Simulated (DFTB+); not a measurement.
DFTB+ input (SCC-DFTB): The folder sk holds the Slater-Koster set scc that CP2K ships.

```
Geometry = xyzFormat {
8

C      1.37760322     0.01843291     0.01132496
C      0.10270912     0.44661529    -0.00225393
H      2.05690146     0.90275969     0.01081884
H     -0.21628020     1.51104003    -0.01231293
C     -1.08779556    -0.49380738    -0.00560757
H     -0.72120087    -1.52504187     0.00461626
H     -1.74458285    -0.35197269     0.86878207
H     -1.72993823    -0.36423013    -0.89268502
}
Hamiltonian = DFTB {
  SCC = Yes
  SCCTolerance = 1e-8
  MaxSCCIterations = 300
  Charge = -1
  SlaterKosterFiles = Type2FileNames {
    Prefix = "sk/"
    Separator = ""
    Suffix = ".spl"
    LowerCaseTypeName = Yes
  }
  MaxAngularMomentum {
    C = "p"
    H = "s"
  }
  Filling = Fermi { Temperature [K] = 0 }
}
ParserOptions { ParserVersion = 14 }
```

Output:

```
|===============================================================================
|
|  DFTB+ development version
|
|  Copyright (C) 2006 - 2025  DFTB+ developers group
|
|===============================================================================
|
|  When publishing results obtained with DFTB+, please cite the following
|  reference:
|
|    Recent Developments in DFTB+, a Software Package for Efficient Atomistic
|    Quantum Mechanical Simulations, J. Phys. Chem. A 129, 5373−5390 (2025).
|    [https://doi.org/10.1021/acs.jpca.5c01146]
|
|  You should also cite additional publications crediting the parametrization
|  data you use. Please consult the documentation of the SK-files for the
|  references.
|
|===============================================================================

Reading input file 'dftb_in.hsd'
Parser version: 14

--------------------------------------------------------------------------------
Reading SK-files:
./sk/cc.spl
./sk/ch.spl
./sk/hh.spl
Done.

Processed input in HSD format written to 'dftb_pin.hsd'

Starting initialization...
--------------------------------------------------------------------------------
WARNING!
-> Dipole printed for a charged system : origin dependent quantity
Mode:                        Static calculation
Self consistent charges:     Yes
SCC-tolerance:                 0.100000E-07
Max. scc iterations:                    300
Shell resolved Hubbard:      No
Spin polarisation:           No
Nr. of up electrons:             9.000000
Nr. of down electrons:           9.000000
Periodic boundaries:         No
Electronic solver:           Relatively robust
Mixer:                       Broyden mixer
Mixing parameter:                  0.200000
Nr. of chrg. vec. in memory:            300
Max. SCC-cycles:                        300
Electronic temperature:              0.100000E-07 H      0.272114E-06 eV
Initial charges:             Set automatically (system chrg:  -0.100E+01)
Included shells:             C:  s, p
                             H:  s
Extra options:
                             Mulliken analysis

--------------------------------------------------------------------------------

***  Geometry step: 0

 iSCC Total electronic   Diff electronic      SCC error
    1   -0.70102172E+01    0.00000000E+00    0.95481883E+00
    2   -0.70449472E+01   -0.70102172E+01    0.53073645E+00
    3   -0.70599308E+01   -0.34729928E-01    0.71907531E-01
    4   -0.70603693E+01   -0.14983637E-01    0.89383212E-02
    5   -0.70603709E+01   -0.43848136E-03    0.74237007E-02
    6   -0.70603718E+01   -0.16557874E-05    0.22991392E-03
    7   -0.70603718E+01   -0.87576370E-06    0.11973597E-03
    8   -0.70603718E+01   -0.61401240E-08    0.12962943E-04
    9   -0.70603718E+01   -0.13221397E-08    0.65077559E-05
   10   -0.70603718E+01   -0.58104632E-11    0.17478030E-06
>> Charges saved for restart in charges.bin
   11   -0.70603718E+01   -0.23794300E-11    0.38494985E-09

Total Energy:                       -6.9440145263 H         -188.9562 eV
Extrapolated to 0K:                 -6.9440145263 H         -188.9562 eV
Total Mermin free energy:           -6.9440145263 H         -188.9562 eV
Force related energy:               -6.9440145263 H         -188.9562 eV

 Fermi distribution function

Calculation with static geometry

********************************************************************************
 iSCC Total electronic   Diff electronic      SCC error
   11   -0.70603718E+01   -0.23794300E-11    0.38494985E-09
********************************************************************************

 Total charge:    -1.00000000

 Atomic gross charges (e)
 Atom           Charge
    1      -0.67927293
    2      -0.11238641
    3      -0.01716222
    4      -0.04850399
    5      -0.14451098
    6       0.02603790
    7      -0.01210069
    8      -0.01210069

Nr. of electrons (up):     18.00000000
Atom populations (up)
 Atom       Population
    1       4.67927293
    2       4.11238641
    3       1.01716222
    4       1.04850399
    5       4.14451098
    6       0.97396210
    7       1.01210069
    8       1.01210069

l-shell populations (up)
 Atom Sh.   l       Population
    1   1   0       1.49384131
    1   2   1       3.18543161
    2   1   0       1.20109691
    2   2   1       2.91128950
    3   1   0       1.01716222
    4   1   0       1.04850399
    5   1   0       1.24710004
    5   2   1       2.89741094
    6   1   0       0.97396210
    7   1   0       1.01210069
    8   1   0       1.01210069

Orbital populations (up)
 Atom Sh.   l   m       Population  Label
    1   1   0   0       1.49384131  s
    1   2   1  -1       1.41041956  p_y
    1   2   1   0       0.82490025  p_z
    1   2   1   1       0.95011180  p_x
    2   1   0   0       1.20109691  s
    2   2   1  -1       0.84451427  p_y
    2   2   1   0       1.16719995  p_z
    2   2   1   1       0.89957528  p_x
    3   1   0   0       1.01716222  s
    4   1   0   0       1.04850399  s
    5   1   0   0       1.24710004  s
    5   2   1  -1       0.99411324  p_y
    5   2   1   0       0.91802639  p_z
    5   2   1   1       0.98527130  p_x
    6   1   0   0       0.97396210  s
    7   1   0   0       1.01210069  s
    8   1   0   0       1.01210069  s

Fermi level:                         0.1947742277 H            5.3001 eV
Band energy:                        -2.0004047579 H          -54.4338 eV
TS:                                  0.0000000000 H            0.0000 eV
Band free energy (E-TS):            -2.0004047579 H          -54.4338 eV
Extrapolated E(0K):                 -2.0004047579 H          -54.4338 eV
Input / Output electrons (q):     18.0000000000     18.0000000000

Energy H0:                          -7.2280135373 H         -196.6843 eV
Energy SCC:                          0.1676417269 H            4.5618 eV
Total Electronic energy:            -7.0603718104 H         -192.1225 eV
Repulsive energy:                    0.1163572842 H            3.1662 eV
Total energy:                       -6.9440145263 H         -188.9562 eV
Extrapolated to 0:                  -6.9440145263 H         -188.9562 eV
Total Mermin free energy:           -6.9440145263 H         -188.9562 eV
Force related energy:               -6.9440145263 H         -188.9562 eV

Non-constrained calculation

SCC converged

Warning: dipole moment is not defined absolutely!
Dipole moment:   -1.49601724   -0.21010172   -0.01097568 au
Dipole moment:   -3.80249685   -0.53402535   -0.02789740 Debye
```

The dipole moment of an ion depends on the origin.
